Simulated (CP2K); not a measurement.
# UPBE/cc-pVTZ run of NS (Mononitrogen monosulfide)

What is the energy change on altering one bond length of NS (Mononitrogen monosulfide) at UPBE/cc-pVTZ? 

Program for the calculation: CP2K 2026.2.

**Measured values to compare with.**

From NIST CCCBDB, for the gas: dipole moment 1.81 D.

The runs below are set against these values where they give the same quantity.

## (1) The structure to begin with

NS: 2 atoms, total charge 0, spin state doublet. As SMILES, `[N]=S`. Geometry: relaxed at PBE0-D4/def2-TZVP.

Bond lengths: N1–S2 1.486 Å.

## (2) A single-point energy at UPBE/cc-pVTZ

calc.inp

```
&GLOBAL
 PROJECT_NAME calc
 RUN_TYPE ENERGY
 PRINT_LEVEL MEDIUM
&END GLOBAL

&FORCE_EVAL
 METHOD QS
 &DFT
  BASIS_SET_FILE_NAME ./cc_pvtz.basis
  POTENTIAL_FILE_NAME POTENTIAL
  CHARGE 0
  MULTIPLICITY 2
  LSD T
  &QS
   METHOD GAPW
   EPS_DEFAULT 1.0E-10
  &END QS
  &MGRID
   CUTOFF 280
   REL_CUTOFF 50
   NGRIDS 4
  &END MGRID
  &POISSON
   PERIODIC NONE
   POISSON_SOLVER MULTIPOLE
  &END POISSON
  &SCF
   SCF_GUESS ATOMIC
   EPS_SCF 1.0E-05
   MAX_SCF 40
   &OT ON
    MINIMIZER DIIS
    PRECONDITIONER FULL_ALL
   &END OT
   &OUTER_SCF
    EPS_SCF 1.0E-05
    MAX_SCF 2
   &END OUTER_SCF
  &END SCF
  &XC
   &XC_FUNCTIONAL
    &GGA_X_PBE
    &END GGA_X_PBE
    &GGA_C_PBE
    &END GGA_C_PBE
   &END XC_FUNCTIONAL
  &END XC
  &PRINT
   &MOMENTS
    PERIODIC F
    REFERENCE COM
    MAX_MOMENT 1
   &END MOMENTS
   &MO_CUBES
    NLUMO 2
    NHOMO -1
    WRITE_CUBE F
   &END MO_CUBES
   &LOWDIN ON
   &END LOWDIN
   &HIRSHFELD OFF
   &END HIRSHFELD
   &MO_MOLDEN ON
    NDIGITS 8
    NLUMO 2
   &END MO_MOLDEN
  &END PRINT
 &END DFT
 &SUBSYS
  &CELL
   ABC [angstrom] 7 7 8.5
   PERIODIC NONE
  &END CELL
  &COORD
   N      0.000000     0.000000    -0.011220
   S      0.000000     0.000000     1.474400
  &END COORD
  &TOPOLOGY
   &CENTER_COORDINATES
   &END CENTER_COORDINATES
  &END TOPOLOGY
  &KIND N
   BASIS_SET cc-pVTZ
   POTENTIAL ALL
   LEBEDEV_GRID 194
   RADIAL_GRID 100
  &END KIND
  &KIND S
   BASIS_SET cc-pVTZ
   POTENTIAL ALL
   LEBEDEV_GRID 194
   RADIAL_GRID 100
  &END KIND
 &END SUBSYS
&END FORCE_EVAL
```

The run is started by

```console
$ OMP_NUM_THREADS=1 cp2k.psmp -i calc.inp > calc.out 2>&1
```

Log, shortened:

```text
CP2K| version string:                                       CP2K version 2026.2
[...]
 GLOBAL| Method name                                                        CP2K
[...]
 GLOBAL| Run type                                                         ENERGY
[...]
 DFT| Spin unrestricted (spin-polarized) Kohn-Sham calculation               UKS
 DFT| Multiplicity                                                             2
[...]
 DFT| Charge                                                                   0
[...]
 FUNCTIONAL| GGA_X_PBE:
[...]
 FUNCTIONAL| GGA_C_PBE:
[...]
 QS| Method:                                                                GAPW
[...]
 QS| Density cutoff [a.u.]:                                                140.0
[...]
 QS| Relative density cutoff [a.u.]:                                        25.0
[...]
                             - Atoms:                                          2
[...]
                             - Spherical basis functions:                     64
[...]
 Number of electrons:                                                         12
[...]
     1 OT DIIS     0.15E+00    2.1     0.19056567      -440.5941377647 -4.41E+02
[...]
    16 OT DIIS     0.15E+00    1.9     0.00000958      -452.6732857144 -5.21E-08
  *** SCF run converged in    16 steps ***
[...]
  Overlap energy of the core charge distribution:               0.00000146832413
  Self energy of the core charge distribution:               -219.74306887202465
  Core Hamiltonian energy:                                   -235.79955826283054
  Hartree energy:                                              37.89787955963199
  Exchange-correlation energy:                                 -5.85079014793229
[...]
 WARNING : did not converge in ot_eigensolver
 number of iterations          299  exceeded maximum
 current gradient / target gradient   7.6838826000203577E-005  /    1.0000000000000001E-005
[...]
                     Mulliken Population Analysis
 #  Atom  Element  Kind  Atomic population (alpha,beta) Net charge  Spin moment
       1     N        1         3.907677     3.313179    -0.220856     0.594499
       2     S        2         8.092323     7.686821     0.220856     0.405501
 # Total charge and spin       12.000000    11.000000    -0.000000     1.000000
[...]
  Dipole moment [Debye]
    X=  0.3140263E-04 Y=  0.1968312E-04 Z=  0.1782523E+01  Total=      1.7825231
[...]
 WARNING : did not converge in ot_eigensolver
 number of iterations          299  exceeded maximum
 current gradient / target gradient   7.6838834989885447E-005  /    1.0000000000000001E-005
[...]
 HOMO - LUMO gap [eV] :    4.586197
 ENERGY| Total FORCE_EVAL ( QS ) energy [hartree]           -452.673285714388157
[...]
```

Wall time 1.9 min (1 thread of Intel Xeon Platinum 8259CL at 2.50GHz (Skylake/Cascade Lake), shared host); peak memory 0.43 GiB.

## (3) The distorted shape

run.inp

```
&GLOBAL
  PROJECT_NAME run
  RUN_TYPE ENERGY
  PRINT_LEVEL MEDIUM
&END GLOBAL

&FORCE_EVAL
  METHOD QS
  &DFT
    BASIS_SET_FILE_NAME ./cc_pvtz.basis
    POTENTIAL_FILE_NAME POTENTIAL
    CHARGE 0
    MULTIPLICITY 2
    LSD T
    &QS
      METHOD GAPW
      EPS_DEFAULT 1.0E-10
    &END QS
    &MGRID
      CUTOFF 280
      REL_CUTOFF 50
      NGRIDS 4
    &END MGRID
    &POISSON
      PERIODIC NONE
      POISSON_SOLVER MULTIPOLE
    &END POISSON
    &SCF
      SCF_GUESS ATOMIC
      EPS_SCF 1.0E-05
      MAX_SCF 40
      &OT ON
        MINIMIZER DIIS
        PRECONDITIONER FULL_ALL
      &END OT
      &OUTER_SCF
        EPS_SCF 1.0E-05
        MAX_SCF 2
      &END OUTER_SCF
    &END SCF
    &XC
      &XC_FUNCTIONAL
        &GGA_X_PBE
        &END GGA_X_PBE
        &GGA_C_PBE
        &END GGA_C_PBE
      &END XC_FUNCTIONAL
    &END XC
    &PRINT
      &MOMENTS
        PERIODIC F
        REFERENCE COM
        MAX_MOMENT 1
      &END MOMENTS
      &MO_CUBES
        NLUMO 2
        NHOMO -1
        WRITE_CUBE F
      &END MO_CUBES
      &LOWDIN ON
      &END LOWDIN
      &HIRSHFELD OFF
      &END HIRSHFELD
      &MO_MOLDEN ON
        NDIGITS 8
        NLUMO 2
      &END MO_MOLDEN
    &END PRINT
  &END DFT
  &SUBSYS
    &CELL
      ABC [angstrom] 7 7 10.3
      PERIODIC NONE
    &END CELL
    &COORD
      N      3.500000     3.500000     3.515800
      S      3.500000     3.500000     6.784200
    &END COORD
    &KIND N
      BASIS_SET cc-pVTZ
      POTENTIAL ALL
      LEBEDEV_GRID 194
      RADIAL_GRID 100
    &END KIND
    &KIND S
      BASIS_SET cc-pVTZ
      POTENTIAL ALL
      LEBEDEV_GRID 194
      RADIAL_GRID 100
    &END KIND
  &END SUBSYS
&END FORCE_EVAL
```

The run is started by

```console
$ OMP_NUM_THREADS=1 cp2k.psmp run.inp > run.out
```

Log, shortened:

```text
CP2K| version string:                                       CP2K version 2026.2
[...]
 GLOBAL| Method name                                                        CP2K
[...]
 GLOBAL| Run type                                                         ENERGY
[...]
 DFT| Spin unrestricted (spin-polarized) Kohn-Sham calculation               UKS
 DFT| Multiplicity                                                             2
[...]
 DFT| Charge                                                                   0
[...]
 FUNCTIONAL| GGA_X_PBE:
[...]
 FUNCTIONAL| GGA_C_PBE:
[...]
 QS| Method:                                                                GAPW
[...]
 QS| Density cutoff [a.u.]:                                                140.0
[...]
 QS| Relative density cutoff [a.u.]:                                        25.0
[...]
                             - Atoms:                                          2
[...]
                             - Spherical basis functions:                     64
[...]
 Number of electrons:                                                         12
[...]
     1 OT DIIS     0.15E+00    2.0     0.22835366      -441.8665106116 -4.42E+02
[...]
    30 OT DIIS     0.15E+00    2.5     0.00000749      -452.4782664574 -2.95E-08
  *** SCF run converged in    30 steps ***
[...]
  Overlap energy of the core charge distribution:               0.00000000000000
  Self energy of the core charge distribution:               -219.74306887202465
  Core Hamiltonian energy:                                   -236.07170771844613
  Hartree energy:                                              38.32199452653509
  Exchange-correlation energy:                                 -5.73802078950989
[...]
                     Mulliken Population Analysis
 #  Atom  Element  Kind  Atomic population (alpha,beta) Net charge  Spin moment
       1     N        1         4.965103     2.021896     0.013000     2.943207
       2     S        2         7.034897     8.978104    -0.013000    -1.943207
 # Total charge and spin       12.000000    11.000000     0.000000     1.000000
[...]
  Dipole moment [Debye]
    X= -0.2661559E-04 Y=  0.2621757E-04 Z= -0.1576333E+00  Total=      0.1576333
[...]
 HOMO - LUMO gap [eV] :    2.498058
 ENERGY| Total FORCE_EVAL ( QS ) energy [hartree]           -452.478266457395421
[...]
```

Run time: 3.1 min. Hardware: 1 thread of Intel Xeon Platinum 8259CL at 2.50GHz (Skylake/Cascade Lake), shared host; peak memory 0.47 GiB.

## (4) Results

Level: UPBE/cc-pVTZ.

| quantity | value |
| --- | --- |
| first shape: total energy | -452.67329 Eh |
| first shape: dipole moment | 1.78 D |
| first shape: HOMO energy (highest over α and β) | -4.65 eV |
| first shape: LUMO energy (lowest over α and β) | -4.47 eV |
| first shape: ⟨S²⟩ | 0.753 |
| distorted shape: total energy | -452.47827 Eh |
| distorted shape: dipole moment | 0.16 D |
| distorted shape: HOMO energy (highest over α and β) | -5.97 eV |
| distorted shape: LUMO energy (lowest over α and β) | -5.47 eV |
| distorted shape: ⟨S²⟩ | 2.652 |
| energy change with the N1–S2 bond stretched from 1.486 to 3.268 Å | 5.307 eV |

**Reading.** With the N1–S2 bond stretched from 1.486 to 3.268 Å the energy rises by 5.31 eV (512 kJ/mol). The first shape isn't relaxed at this level, so the change isn't measured from a minimum. Experiment gives 1.81 D for the dipole moment (NIST CCCBDB), so the computed value is 0.03 D (1.5 %) too low. ⟨S²⟩ (distorted shape) is 2.65 where a pure doublet has 0.75: the reference is spin-contaminated.
